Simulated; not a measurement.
# AlBH (doublet): one geometry, many settings at scale of all distances = 1.507

What do other methods and options give for AlBH (doublet) at this geometry, and how long do they take?

The runs use an electronic-structure code, Gaussian basis; the settings change from run to run.

16 further runs of the same task are left out: 1 for a known fault of the program, 12 that didn't finish, 3 set aside as unsound or not needed.

## Step 1: The geometry

The geometry derives from a PBE0/def2-TZVP stationary point (not a proven minimum). All distances are scaled together.

3 atoms, charge 0, spin multiplicity 2.

Atoms are counted from 1 here; the program's logs count them from 0.

No contacts short enough for the rule that draws bonds.

As a file:

```xyz
3

B     0.00000   -0.20917    2.28450
Al    0.00000    0.14589   -0.82482
H     0.00000   -1.66172   -2.42348
```

## Step 2: CISD/6-31G

Contents of in.yaml:

```yaml
crystal:
  periodic: [false, false, false]
  atoms:
    - {symbol: B, position_ang: [0.000000, -0.209170, 2.284495]}
    - {symbol: Al, position_ang: [0.000000, 0.145887, -0.824822]}
    - {symbol: H, position_ang: [0.000000, -1.661715, -2.423476]}
basis:
  gaussian: {orbitals: 6-31G}
magnetization: {spin_polarized: false, initial_magnetization: 1}
correlation: {active_space: {ras: {orbitals: [3, 1, 14], electrons: 7, max_holes: 2, max_particles: 2}, fixed_orbitals: true}}
scf: {lower_state_search: off}
```

Command:

```sh
$ dft run in.yaml --threads 1 --pin off --events-out ev --progress --plain --max-ram 2393MiB
```

Standard output:

```text
Functional definition: HF
  name "HF"
  cite "Fock, Z. Phys. 61, 126 (1930) doi:10.1007/BF01340294"
  parent pbe
  exchange = exact_x
  correlation = 0
these checks for a lower state are left out or cut short: stability, starts, cluster_reference, orbital_swaps, neighbouring_geometries, increment
296 factors; integrals over basis functions are off by at most 1.7e-4 eV
mean field evaluation 1: about -7260.1786 eV, gradient 1.2e1 eV
mean field evaluation 2: about -7260.1881 eV, gradient 1.2e1 eV
mean field evaluation 4: about -7262.2688 eV, gradient 2.3e0 eV
mean field evaluation 8: about -7262.7230 eV, gradient 1.0e0 eV
mean field evaluation 16: about -7262.8100 eV, gradient 5.3e-4 eV
mean field -7262.81001098 eV, -266.9033449940 hartree, gradient 1.1e-6 eV, S^2 0.750000; 0 other end points of the search recorded, 0 dependent functions left out
reference -7262.81001098 eV, -266.9033449940 hartree; 10, 9 occupied and 14, 15 virtual orbitals, 296 factors
state -7265.44722828 eV, -267.0002609424 hartree
Total energy: -7265.44722828 eV, -267.0002609424 hartree
Checks for a lower state left out: stability, starts, cluster_reference, orbital_swaps, neighbouring_geometries, increment
```

Wall time 0.39 s (1 thread of Arm Neoverse V1, shared host).

From the report: 2,882 determinants.

## Step 3: CASCI(1,3)/6-31G

Contents of in.yaml:

```yaml
crystal:
  periodic: [false, false, false]
  atoms:
    - {symbol: B, position_ang: [0.000000, -0.209170, 2.284495]}
    - {symbol: Al, position_ang: [0.000000, 0.145887, -0.824822]}
    - {symbol: H, position_ang: [0.000000, -1.661715, -2.423476]}
basis:
  gaussian: {orbitals: 6-31G}
magnetization: {spin_polarized: false, initial_magnetization: 1}
correlation: {active_space: {window: {electrons: 1, orbitals: 3}, fixed_orbitals: true, states: [{multiplicity: 2, weights: [1, 0.5]}], root: 0}}
accuracy: high
output: {forces: true}
```

The command is unchanged.

Standard output, cut to the lines that bear on the results:

```text
Functional definition: HF
  name "HF"
  cite "Fock, Z. Phys. 61, 126 (1930) doi:10.1007/BF01340294"
  parent pbe
[...]
515 factors; integrals over basis functions are off by at most 3.4e-9 eV
[...]
mean field -7262.81002603 eV, -266.9033455472 hartree, gradient 1.3e-8 eV, S^2 0.750000; 15 other end points of the search recorded, 0 dependent functions left out
reference -7262.81002603 eV, -266.9033455472 hartree; 10, 9 occupied and 14, 15 virtual orbitals, 515 factors
state -7262.81002603 eV, -266.9033455472 hartree
state -7260.15643165 eV, -266.8058277524 hartree
[...]
Total energy: -7262.81002603 eV, -266.9033455472 hartree
Atom 0 at     0.000000    -0.209170     2.284495 Å, force    -0.000000    -0.072839     0.019166 eV/Å
Atom 1 at     0.000000     0.145887    -0.824822 Å, force     0.000000    -1.517631    -1.547316 eV/Å
Atom 2 at     0.000000    -1.661715    -2.423476 Å, force    -0.000000     1.590470     1.528150 eV/Å
Dipole moment:    -0.000000     0.391113     0.560491 e Å
```

It took 0.81 s on 1 thread of Arm Neoverse V1, shared host.

From the report: 2 determinants; active occupations (of the averaged states) 0.67, 0.33, 0.00. With so small a space the active step adds no correlation: the energy is the mean field's.

## Step 4: CASSCF(5,7)/6-31G

Contents of in.yaml:

```yaml
crystal:
  periodic: [false, false, false]
  atoms:
    - {symbol: B, position_ang: [0.000000, -0.209170, 2.284495]}
    - {symbol: Al, position_ang: [0.000000, 0.145887, -0.824822]}
    - {symbol: H, position_ang: [0.000000, -1.661715, -2.423476]}
basis:
  gaussian: {orbitals: 6-31G, fitting: {mean_field: def2-universal-jkfit}}
magnetization: {spin_polarized: false, initial_magnetization: 1}
correlation: {active_space: {window: {electrons: 5, orbitals: 7}}}
```

Launched as before.

Standard output:

```text
Functional definition: HF
  name "HF"
  cite "Fock, Z. Phys. 61, 126 (1930) doi:10.1007/BF01340294"
  parent pbe
  exchange = exact_x
  correlation = 0
221 factors; integrals over basis functions are off by at most 1.4e-1 eV
mean field evaluation 1: about -7260.1856 eV, gradient 1.2e1 eV
mean field evaluation 2: about -7260.8033 eV, gradient 1.1e1 eV
mean field evaluation 4: about -7262.5768 eV, gradient 1.7e0 eV
mean field evaluation 8: about -7262.7797 eV, gradient 2.1e-1 eV
mean field evaluation 16: about -7262.7239 eV, gradient 6.0e-1 eV
mean field evaluation 32: about -7260.1239 eV, gradient 4.6e0 eV
mean field evaluation 64: about -7262.8099 eV, gradient 1.2e-1 eV
mean field evaluation 96: about -7261.1751 eV, gradient 5.5e0 eV
mean field evaluation 128: about -7262.8104 eV, gradient 9.5e-6 eV
mean field -7262.81035171 eV, -266.9033575156 hartree, gradient 4.0e-6 eV, S^2 0.750000; 15 other end points of the search recorded, 0 dependent functions left out
reference -7262.81035171 eV, -266.9033575156 hartree; 10, 9 occupied and 14, 15 virtual orbitals, 221 factors
state -7264.62061287 eV, -266.9698833861 hartree
Total energy: -7264.62061287 eV, -266.9698833861 hartree
```

Run time: 4.4 s. Hardware: 1 thread of Arm Neoverse V1, shared host.

From the report: 735 determinants; active occupations 1.90, 1.87, 1.00, 0.12, 0.05, 0.05, 0.01.

## Step 5: BCCD(T) on UHF/6-31G

Contents of in.yaml:

```yaml
crystal:
  periodic: [false, false, false]
  atoms:
    - {symbol: B, position_ang: [0.000000, -0.209170, 2.284495]}
    - {symbol: Al, position_ang: [0.000000, 0.145887, -0.824822]}
    - {symbol: H, position_ang: [0.000000, -1.661715, -2.423476]}
basis:
  gaussian: {orbitals: 6-31G}
magnetization: {spin_polarized: true, initial_magnetization: 1}
correlation: {method: bccd_t, electrons: outside_noble_gas, diis_vectors: 2}
accuracy: high
```

Launched as before.

Standard output, cut to the lines that bear on the results:

```text
Functional definition: HF
  name "HF"
  cite "Fock, Z. Phys. 61, 126 (1930) doi:10.1007/BF01340294"
  parent pbe
[...]
515 factors; integrals over basis functions are off by at most 3.4e-9 eV
[...]
mean field -7262.89505266 eV, -266.9064702181 hartree, gradient 3.5e-8 eV, S^2 1.050602; 38 other end points of the search recorded, 0 dependent functions left out
determinant -7262.89505266 eV, -266.9064702181 hartree, with singles and doubles -7265.70041369 eV, -267.0095653346 hartree
determinant -7262.86921396 eV, -266.9055206636 hartree, with singles and doubles -7265.69446086 eV, -267.0093465722 hartree
determinant -7262.80957525 eV, -266.9033289814 hartree, with singles and doubles -7265.57574568 eV, -267.0049838696 hartree
determinant -7262.74790921 eV, -266.9010627960 hartree, with singles and doubles -7265.58483852 eV, -267.0053180252 hartree
[...]
determinant -7262.80957525 eV, -266.9033289814 hartree, with singles and doubles -7265.58231439 eV, -267.0052252653 hartree
determinant -7262.74790921 eV, -266.9010627960 hartree, with singles and doubles -7265.58908398 eV, -267.0054740432 hartree
determinant -7262.22617452 eV, -266.8818894001 hartree, with singles and doubles -7265.48963613 eV, -267.0018194020 hartree
6 core orbitals not correlated: weight in the atoms' cores, before any rotation towards them, 1.000 or more for the frozen orbitals, at most 0.000 for the correlated occupied ones
reference -7262.89505266 eV, -266.9064702181 hartree; 4, 3 occupied and 14, 15 virtual orbitals, 515 factors
second order -1.48327423 eV of doubles, -0.00000000 eV of singles
cycle   1  -2.85170665 eV  change   -4.8e-2 eV  update   3.3e-2
[...]
cycle 146  -2.80011024 eV  change   1.1e-11 eV  update  4.5e-10
perturbative correction -0.06201388 eV, -0.0022789682 hartree
Total energy: -7265.75717678 eV, -267.0116513397 hartree
```

It took 6.5 s on 1 thread of Arm Neoverse V1, shared host.

From the report: ⟨S²⟩ of the determinant 1.051 (pure doublet: 0.75); correlation -2.8621 eV; largest double amplitude 0.10.

## Step 6: CASSCF(7,7)/6-31G

Contents of in.yaml:

```yaml
crystal:
  periodic: [false, false, false]
  atoms:
    - {symbol: B, position_ang: [0.000000, -0.209170, 2.284495]}
    - {symbol: Al, position_ang: [0.000000, 0.145887, -0.824822]}
    - {symbol: H, position_ang: [0.000000, -1.661715, -2.423476]}
basis:
  gaussian: {orbitals: 6-31G}
magnetization: {spin_polarized: false, initial_magnetization: 1}
correlation: {active_space: {window: {electrons: 7, orbitals: 7}, states: [{multiplicity: 2, weights: [0.5, 0.5]}], root: 0}}
accuracy: high
```

Same command.

Standard output, cut to the lines that bear on the results:

```text
Functional definition: HF
  name "HF"
  cite "Fock, Z. Phys. 61, 126 (1930) doi:10.1007/BF01340294"
  parent pbe
[...]
515 factors; integrals over basis functions are off by at most 3.4e-9 eV
[...]
mean field -7262.81002603 eV, -266.9033455472 hartree, gradient 1.3e-8 eV, S^2 0.750000; 15 other end points of the search recorded, 0 dependent functions left out
reference -7262.81002603 eV, -266.9033455472 hartree; 10, 9 occupied and 14, 15 virtual orbitals, 515 factors
state -7264.49218849 eV, -266.9651638773 hartree
state -7264.40630331 eV, -266.9620076551 hartree
[...]
Total energy: -7264.49218849 eV, -266.9651638773 hartree
```

Run time: 19 s. Hardware: 1 thread of Arm Neoverse V1, shared host.

From the report: 1,225 determinants; active occupations (of the averaged states) 2.00, 1.90, 1.88, 0.53, 0.53, 0.12, 0.05.

## Step 7: BCCD on UHF/cc-pVDZ

Contents of in.yaml:

```yaml
crystal:
  periodic: [false, false, false]
  atoms:
    - {symbol: B, position_ang: [0.000000, -0.209170, 2.284495]}
    - {symbol: Al, position_ang: [0.000000, 0.145887, -0.824822]}
    - {symbol: H, position_ang: [0.000000, -1.661715, -2.423476]}
basis:
  gaussian: {orbitals: cc-pVDZ}
magnetization: {spin_polarized: true, initial_magnetization: 1}
hamiltonian: {pseudopotentials: {relativity: scalar}}
correlation: {method: bccd, electrons: all}
scf: {lower_state_search: full}
output: {forces: true}
```

Launched as before.

Standard output, cut to the lines that bear on the results:

```text
Functional definition: HF
  name "HF"
  cite "Fock, Z. Phys. 61, 126 (1930) doi:10.1007/BF01340294"
  parent pbe
[...]
357 factors; integrals over basis functions are off by at most 1.0e-3 eV
[...]
mean field -7274.66964802 eV, -267.3391786167 hartree, gradient 2.0e-6 eV, S^2 1.072310; 25 other end points of the search recorded, 0 dependent functions left out
determinant -7274.66964802 eV, -267.3391786167 hartree, with singles and doubles -7278.57240506 eV, -267.4826022925 hartree
determinant -7274.66474174 eV, -267.3389983140 hartree, with singles and doubles -7278.58644469 eV, -267.4831182394 hartree
determinant -7274.63409046 eV, -267.3378719003 hartree, with singles and doubles -7278.49307913 eV, -267.4796871183 hartree
determinant -7274.57918341 eV, -267.3358541036 hartree, with singles and doubles -7278.52535467 eV, -267.4808732225 hartree
[...]
determinant -7274.57918341 eV, -267.3358541036 hartree, with singles and doubles -7278.53053392 eV, -267.4810635564 hartree
determinant -7274.45589007 eV, -267.3313231566 hartree, with singles and doubles -7278.36034043 eV, -267.4748090611 hartree
[...]
reference -7274.66474174 eV, -267.3389983140 hartree; 10, 9 occupied and 27, 28 virtual orbitals, 357 factors
second order -2.53945662 eV of doubles, -0.00000000 eV of singles
cycle   1  -3.95537050 eV  change   -2.8e-2 eV  update   2.7e-2
[...]
cycle  42  -3.92553670 eV  change   -2.3e-8 eV  update   5.1e-8
[...]
Total energy: -7278.59027844 eV, -267.4832591271 hartree
Relativity: scalar
Atom 0 at     0.000000    -0.209170     2.284495 Å, force     0.000000    -0.013046    -0.263213 eV/Å
Atom 1 at     0.000000     0.145887    -0.824822 Å, force     0.000000    -1.423988    -1.081851 eV/Å
Atom 2 at     0.000000    -1.661715    -2.423476 Å, force     0.000000     1.437034     1.345064 eV/Å
Dipole moment:    -0.000000     0.322616     0.402424 e Å
```

It took 29 s on 1 thread of Arm Neoverse V1, shared host.

From the report: ⟨S²⟩ of the determinant 0.995 (pure doublet: 0.75); correlation -3.9255 eV; largest double amplitude 0.07.

## Step 8: The runs in one table

Where basis and cores are those of an earlier FCI/6-31G run (-7265.8089 eV), and the state is the same kind, the miss against it is given.

| level | correlated | functions | energy (eV) | from FCI (meV) | time |
| --- | --- | --- | --- | --- | --- |
| CISD/6-31G | outside noble gas | 24 | -7265.4472 | 361.7 | 0.39 s |
| CASCI(1,3)/6-31G (lowest root of an average) |  | 24 | -7262.8100 |  | 0.81 s |
| CASSCF(5,7)/6-31G |  | 24 | -7264.6206 | 1188.3 | 4.4 s |
| BCCD(T) on UHF/6-31G | outside noble gas | 24 | -7265.7572 | 51.7 | 6.5 s |
| CASSCF(7,7)/6-31G (lowest root of an average) |  | 24 | -7264.4922 |  | 19 s |
| BCCD on UHF/cc-pVDZ (relativity set) | all | 37 | -7278.5903 |  | 29 s |

## Step 9: Outcome

| quantity | value |
| --- | --- |
| runs | 6 |
| quickest | CISD/6-31G, 0.39 s |
| slowest | BCCD on UHF/cc-pVDZ (relativity set), 29 s |

What this shows: Total energies in different bases, with other cores or another treatment of relativity can't be set against each other. BCCD on UHF/cc-pVDZ (relativity set) took 73 times as long as CISD/6-31G; the jobs differ in more than the method. Among the correlated runs with a miss given, it spans +52 to +362 meV. Hartree-Fock, CASSCF and CASCI lack dynamic correlation by design.
